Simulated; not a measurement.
# AlC (quartet): correlated methods under varied settings at distance Al1–C2 = 2.688 Å, part 2 of 2

Gaussian basis; the settings change from run to run. The steps go on from the part before.

## Step 6: NEVPT4(SD)(3,8)/def2-SVP

in.yaml reads:

```yaml
crystal:
  periodic: [false, false, false]
  atoms:
    - {symbol: Al, position_ang: [0.000000, 0.000000, 0.000000]}
    - {symbol: C, position_ang: [0.000000, 0.000000, 2.688000]}
basis:
  gaussian: {orbitals: def2-SVP, point_charges: [{charge: 0.50, position_ang: [3.000, -0.105, -0.322]}]}
magnetization: {spin_polarized: false, initial_magnetization: 3}
correlation: {method: fic_nevpt4_sd, electrons: valence, active_space: {window: {electrons: 3, orbitals: 8}, states: [{multiplicity: 4, weights: [0.5, 1, 0.5, 1]}], root: 1}}
```

The run is started by

```console
> dft run in.yaml --threads 1 --pin off --events-out ev --progress --plain --max-ram 2393MiB
```

What it wrote:

```text
Functional definition: HF
  name "HF"
  cite "Fock, Z. Phys. 61, 126 (1930) doi:10.1007/BF01340294"
  parent pbe
  exchange = exact_x
  correlation = 0
512 factors; integrals over basis functions are off by at most 1.0e-7 eV
mean field evaluation 1: about -7603.8473 eV, gradient 7.0e0 eV
mean field evaluation 2: about -7603.8490 eV, gradient 7.0e0 eV
mean field evaluation 4: about -7604.5880 eV, gradient 4.2e0 eV
mean field evaluation 8: about -7604.8138 eV, gradient 4.5e-1 eV
mean field evaluation 16: about -7604.8203 eV, gradient 1.3e-6 eV
mean field evaluation 32: about -7603.9268 eV, gradient 2.4e-6 eV
mean field evaluation 64: about -7604.4611 eV, gradient 3.5e0 eV
mean field -7604.82032334 eV, -279.4719921505 hartree, gradient 1.3e-6 eV, S^2 3.750000; 7 other end points of the search recorded, 0 dependent functions left out
reference -7604.82032334 eV, -279.4719921505 hartree; 11, 8 occupied and 21, 24 virtual orbitals, 512 factors
state -7605.13977514 eV, -279.4837317873 hartree
state -7603.96866077 eV, -279.4406941281 hartree
state -7603.87410733 eV, -279.4372193535 hartree
state -7603.74053183 eV, -279.4323105442 hartree
state -7605.13977514 eV, -279.4837317873 hartree; corrected -7608.48348973 eV, -279.6066110321 hartree
state -7603.96866077 eV, -279.4406941281 hartree; corrected -7607.16987261 eV, -279.5583364936 hartree
state -7603.87410733 eV, -279.4372193535 hartree; corrected -7607.11801161 eV, -279.5564306367 hartree
state -7603.74053183 eV, -279.4323105442 hartree; corrected -7606.98138919 eV, -279.5514098554 hartree
Total energy: -7607.16987261 eV, -279.5583364936 hartree
```

It took 3.3 s on 1 thread of Arm Neoverse V1, shared host; peak memory 0.26 GiB.

From the report: 56 determinants; active occupations (of the averaged states) 0.81, 0.76, 0.73, 0.57, 0.09, 0.03, 0.00, 0.00.

## Step 7: CISD/def2-SVPD

in.yaml reads:

```yaml
crystal:
  periodic: [false, false, false]
  atoms:
    - {symbol: Al, position_ang: [0.000000, 0.000000, 0.000000]}
    - {symbol: C, position_ang: [0.000000, 0.000000, 2.688000]}
basis:
  gaussian: {orbitals: def2-SVPD}
magnetization: {spin_polarized: false, initial_magnetization: 3}
correlation: {active_space: {ras: {orbitals: [2, 3, 33], electrons: 7, max_holes: 2, max_particles: 2}, fixed_orbitals: true}}
output: {forces: true}
```

The command is unchanged.

What it wrote:

```text
Functional definition: HF
  name "HF"
  cite "Fock, Z. Phys. 61, 126 (1930) doi:10.1007/BF01340294"
  parent pbe
  exchange = exact_x
  correlation = 0
414 factors; integrals over basis functions are off by at most 3.7e-4 eV
mean field evaluation 1: about -7604.0610 eV, gradient 8.5e0 eV
mean field evaluation 2: about -7604.0716 eV, gradient 8.6e0 eV
mean field evaluation 4: about -7604.9523 eV, gradient 4.5e0 eV
mean field evaluation 8: about -7605.1062 eV, gradient 1.5e0 eV
mean field evaluation 16: about -7605.1793 eV, gradient 2.3e-6 eV
mean field evaluation 32: about -7603.3755 eV, gradient 1.8e-6 eV
mean field evaluation 64: about -7604.5724 eV, gradient 4.8e0 eV
mean field -7605.17931917 eV, -279.4851850038 hartree, gradient 2.2e-6 eV, S^2 3.750000; 7 other end points of the search recorded, 0 dependent functions left out
reference -7605.17931917 eV, -279.4851850038 hartree; 11, 8 occupied and 33, 36 virtual orbitals, 414 factors
state -7608.89583420 eV, -279.6217644119 hartree
the calculation of the forces begins
Total energy: -7608.89583420 eV, -279.6217644119 hartree
Atom 0 at     0.000000     0.000000     0.000000 Å, force    -0.000000    -0.000000     2.234733 eV/Å
Atom 1 at     0.000000     0.000000     2.688000 Å, force     0.000000    -0.000000    -2.234733 eV/Å
Dipole moment:     0.000000    -0.000000    -0.975244 e Å
```

Run time: 4.4 s. Hardware: 1 thread of Arm Neoverse V1, shared host.

From the report: 15,978 determinants.

## Step 8: CASCI(7,7)/6-31G*

in.yaml reads:

```yaml
crystal:
  periodic: [false, false, false]
  atoms:
    - {symbol: Al, position_ang: [0.000000, 0.000000, 0.000000]}
    - {symbol: C, position_ang: [0.000000, 0.000000, 2.688000]}
basis:
  gaussian: {orbitals: "6-31G*"}
magnetization: {spin_polarized: false, initial_magnetization: 3}
correlation: {active_space: {window: {electrons: 7, orbitals: 7}, fixed_orbitals: true}}
scf: {lower_state_search: light}
```

Same command.

What it wrote:

```text
Functional definition: HF
  name "HF"
  cite "Fock, Z. Phys. 61, 126 (1930) doi:10.1007/BF01340294"
  parent pbe
  exchange = exact_x
  correlation = 0
309 factors; integrals over basis functions are off by at most 4.6e-4 eV
mean field evaluation 1: about -7606.7742 eV, gradient 7.5e0 eV
mean field evaluation 2: about -7606.7818 eV, gradient 7.5e0 eV
mean field evaluation 4: about -7607.5139 eV, gradient 4.2e0 eV
mean field evaluation 8: about -7607.6839 eV, gradient 1.2e0 eV
mean field evaluation 16: about -7607.7201 eV, gradient 6.5e-5 eV
mean field evaluation 32: about -7606.1017 eV, gradient 2.3e0 eV
mean field evaluation 64: about -7606.2803 eV, gradient 8.2e-1 eV
mean field evaluation 96: about -7607.7201 eV, gradient 2.0e-6 eV
mean field -7607.72006317 eV, -279.5785556237 hartree, gradient 2.0e-6 eV, S^2 3.750000; 7 other end points of the search recorded, 0 dependent functions left out
reference -7607.72006317 eV, -279.5785556237 hartree; 11, 8 occupied and 23, 26 virtual orbitals, 309 factors
state -7608.16292307 eV, -279.5948304249 hartree
Total energy: -7608.16292307 eV, -279.5948304249 hartree
```

Run time: 0.42 s. Hardware: 1 thread of Arm Neoverse V1, shared host.

From the report: 112 determinants; active occupations 1.99, 1.95, 1.01, 1.00, 1.00, 0.03, 0.03.

## Step 9: MP2 on ROHF/6-31G*

in.yaml: that of step 8 with these lines changed.

```diff
@@ -8,3 +8,4 @@
 magnetization: {spin_polarized: false, initial_magnetization: 3}
-correlation: {active_space: {window: {electrons: 7, orbitals: 7}, fixed_orbitals: true}}
-scf: {lower_state_search: light}
+correlation: {method: mp2, electrons: all}
+scf: {lower_state_search: full}
+output: {forces: true}
```

Same command.

What it wrote:

```text
Functional definition: HF
  name "HF"
  cite "Fock, Z. Phys. 61, 126 (1930) doi:10.1007/BF01340294"
  parent pbe
  exchange = exact_x
  correlation = 0
309 factors; integrals over basis functions are off by at most 4.6e-4 eV
mean field evaluation 1: about -7606.7742 eV, gradient 7.5e0 eV
mean field evaluation 2: about -7606.7818 eV, gradient 7.5e0 eV
mean field evaluation 4: about -7607.5139 eV, gradient 4.2e0 eV
mean field evaluation 8: about -7607.6839 eV, gradient 1.2e0 eV
mean field evaluation 16: about -7607.7201 eV, gradient 6.5e-5 eV
mean field evaluation 32: about -7606.1017 eV, gradient 2.3e0 eV
mean field evaluation 64: about -7606.2803 eV, gradient 8.2e-1 eV
mean field evaluation 96: about -7600.2788 eV, gradient 3.1e1 eV
mean field evaluation 128: about -7607.7195 eV, gradient 1.8e-1 eV
mean field evaluation 160: about -7604.9732 eV, gradient 5.2e-2 eV
mean field evaluation 192: about -7588.5744 eV, gradient 3.7e1 eV
mean field -7607.72006317 eV, -279.5785556237 hartree, gradient 2.0e-6 eV, S^2 3.750000; 12 other end points of the search recorded, 0 dependent functions left out
mean field evaluation 224: about -7607.7976 eV, gradient 2.3e-4 eV
mean field evaluation 256: about -7607.4482 eV, gradient 3.9e0 eV
mean field evaluation 288: about -7607.7970 eV, gradient 1.9e-1 eV
reference -7607.72006317 eV, -279.5785556237 hartree; 11, 8 occupied and 23, 26 virtual orbitals, 309 factors
second order -3.11782028 eV of doubles, -0.03821860 eV of singles
the calculation of the forces begins
Total energy: -7610.87610205 eV, -279.6945379133 hartree
Atom 0 at     0.000000     0.000000     0.000000 Å, force     0.000000    -0.000000     2.402904 eV/Å
Atom 1 at     0.000000     0.000000     2.688000 Å, force    -0.000000     0.000000    -2.402904 eV/Å
Dipole moment:    -0.000000     0.000000    -0.888714 e Å
```

Run time: 0.99 s. Hardware: 1 thread of Arm Neoverse V1, shared host.

## Step 10: CCSDT(Q)/B on UHF/def2-SVP

in.yaml reads:

```yaml
crystal:
  periodic: [false, false, false]
  atoms:
    - {symbol: Al, position_ang: [0.000000, 0.000000, 0.000000]}
    - {symbol: C, position_ang: [0.000000, 0.000000, 2.688000]}
basis:
  gaussian: {orbitals: def2-SVP}
magnetization: {spin_polarized: true, initial_magnetization: 3}
correlation: {method: ccsdt_q_b, electrons: outside_noble_gas}
output: {forces: true}
```

Launched as before.

What it wrote:

```text
Functional definition: HF
  name "HF"
  cite "Fock, Z. Phys. 61, 126 (1930) doi:10.1007/BF01340294"
  parent pbe
  exchange = exact_x
  correlation = 0
512 factors; integrals over basis functions are off by at most 1.0e-7 eV
mean field evaluation 1: about -7603.6632 eV, gradient 1.0e1 eV
mean field evaluation 2: about -7603.6649 eV, gradient 1.0e1 eV
mean field evaluation 4: about -7605.0357 eV, gradient 1.6e0 eV
mean field evaluation 8: about -7605.1520 eV, gradient 1.2e-1 eV
mean field evaluation 16: about -7605.1081 eV, gradient 9.1e-1 eV
mean field evaluation 32: about -7605.1317 eV, gradient 7.9e-1 eV
mean field evaluation 64: about -7603.8848 eV, gradient 4.4e0 eV
mean field evaluation 96: about -7603.5614 eV, gradient 7.9e-1 eV
mean field evaluation 128: about -7604.2468 eV, gradient 8.0e-1 eV
mean field evaluation 160: about -7604.4753 eV, gradient 2.1e0 eV
mean field evaluation 192: about -7604.0355 eV, gradient 2.4e0 eV
mean field evaluation 224: about -7599.5503 eV, gradient 3.8e-3 eV
mean field evaluation 256: about -7603.4395 eV, gradient 2.4e0 eV
mean field evaluation 288: about -7603.5774 eV, gradient 2.9e-1 eV
mean field evaluation 320: about -7604.4283 eV, gradient 1.9e0 eV
mean field evaluation 352: about -7604.4550 eV, gradient 1.7e0 eV
mean field -7605.15264921 eV, -279.4842049010 hartree, gradient 4.9e-6 eV, S^2 3.766755; 11 other end points of the search recorded, 0 dependent functions left out
determinant -7605.15264921 eV, -279.4842049010 hartree, with singles and doubles -7608.63367354 eV, -279.6121301855 hartree
determinant -7603.57896719 eV, -279.4263731533 hartree, with singles and doubles -7606.78444101 eV, -279.5441721435 hartree
determinant -7603.53632970 eV, -279.4248062546 hartree, with singles and doubles -7606.79568207 eV, -279.5445852449 hartree
determinant -7602.27622446 eV, -279.3784982409 hartree, with singles and doubles -7605.58976317 eV, -279.5002685427 hartree
6 core orbitals not correlated: weight in the atoms' cores, before any rotation towards them, 1.000 or more for the frozen orbitals, at most 0.000 for the correlated occupied ones
reference -7605.15264921 eV, -279.4842049010 hartree; 5, 2 occupied and 21, 24 virtual orbitals, 512 factors
second order -2.65294872 eV of doubles, -0.00000000 eV of singles
cycle   1  -3.16059866 eV  change   -5.1e-1 eV  update   8.9e-2
cycle   2  -3.43218889 eV  change   -2.7e-1 eV  update   4.9e-2
cycle   3  -3.58988757 eV  change   -1.6e-1 eV  update   4.0e-2
cycle   4  -3.61637455 eV  change   -2.6e-2 eV  update   2.2e-2
cycle   5  -3.63824878 eV  change   -2.2e-2 eV  update   1.6e-2
cycle   6  -3.66093742 eV  change   -2.3e-2 eV  update   9.8e-3
cycle   7  -3.66201773 eV  change   -1.1e-3 eV  update   4.7e-3
cycle   8  -3.66318900 eV  change   -1.2e-3 eV  update   3.2e-3
cycle   9  -3.66501426 eV  change   -1.8e-3 eV  update   1.5e-3
cycle  10  -3.66358339 eV  change    1.4e-3 eV  update   7.3e-4
cycle  11  -3.66381728 eV  change   -2.3e-4 eV  update   4.3e-4
cycle  12  -3.66402418 eV  change   -2.1e-4 eV  update   1.9e-4
cycle  13  -3.66417586 eV  change   -1.5e-4 eV  update   1.2e-4
cycle  14  -3.66426476 eV  change   -8.9e-5 eV  update   7.3e-5
cycle  15  -3.66424592 eV  change    1.9e-5 eV  update   4.2e-5
cycle  16  -3.66422030 eV  change    2.6e-5 eV  update   2.8e-5
cycle  17  -3.66422149 eV  change   -1.2e-6 eV  update   1.2e-5
cycle  18  -3.66422523 eV  change   -3.7e-6 eV  update   5.9e-6
cycle  19  -3.66423213 eV  change   -6.9e-6 eV  update   3.6e-6
cycle  20  -3.66423571 eV  change   -3.6e-6 eV  update   2.4e-6
cycle  21  -3.66423595 eV  change   -2.5e-7 eV  update   1.4e-6
cycle  22  -3.66423545 eV  change    5.0e-7 eV  update   8.7e-7
cycle  23  -3.66423528 eV  change    1.7e-7 eV  update   5.5e-7
cycle  24  -3.66423559 eV  change   -3.1e-7 eV  update   3.4e-7
cycle  25  -3.66423573 eV  change   -1.4e-7 eV  update   2.1e-7
perturbative correction -0.01438588 eV, -0.0005286713 hartree
the calculation of the forces begins
Total energy: -7608.83127082 eV, -279.6193917517 hartree
Atom 0 at     0.000000     0.000000     0.000000 Å, force     0.000000    -0.000000     2.248152 eV/Å
Atom 1 at     0.000000     0.000000     2.688000 Å, force     0.000000     0.000000    -2.248152 eV/Å
Dipole moment:     0.000000     0.000000    -0.812601 e Å
```

Wall time 23 s (1 thread of Arm Neoverse V1, shared host); peak memory 0.3 GiB.

From the report: ⟨S²⟩ of the determinant 3.767 (pure quartet: 3.75); correlation -3.6786 eV; T1 0.059; largest double amplitude 0.09.

## Step 11: The runs in one table

```csv
level,correlated,functions,energy (eV),time
CCSD on ROHF/cc-pVDZ,valence,32,-7612.1918,1.8 s
FCI/STO-3G (beside a point charge),valence,14,-7515.5002,0.3 s
MP2 on ROHF/6-31G,outside noble gas,22,-7609.2040,0.21 s
CCSD(T) on UHF/def2-mTZVP,all,41,-7614.8403,4.5 s
"NEVPT4(SD)(3,8)/def2-SVP (excited root 1 of an average, beside a point charge)",valence,32,-7607.1699,3.3 s
CISD/def2-SVPD,valence,44,-7608.8958,4.4 s
"CASCI(7,7)/6-31G*",,34,-7608.1629,0.42 s
MP2 on ROHF/6-31G*,all,34,-7610.8761,0.99 s
CCSDT(Q)/B on UHF/def2-SVP,outside noble gas,32,-7608.8313,23 s
```

## Step 12: Outcome

What follows sums up all 2 parts.

| quantity | value |
| --- | --- |
| runs | 9 |
| quickest | MP2 on ROHF/6-31G, 0.21 s |
| slowest | CCSDT(Q)/B on UHF/def2-SVP, 23 s |

Total energies in different bases, with other cores or another treatment of relativity can't be set against each other. CCSDT(Q)/B on UHF/def2-SVP took 107 times as long as MP2 on ROHF/6-31G; the jobs differ in more than the method.
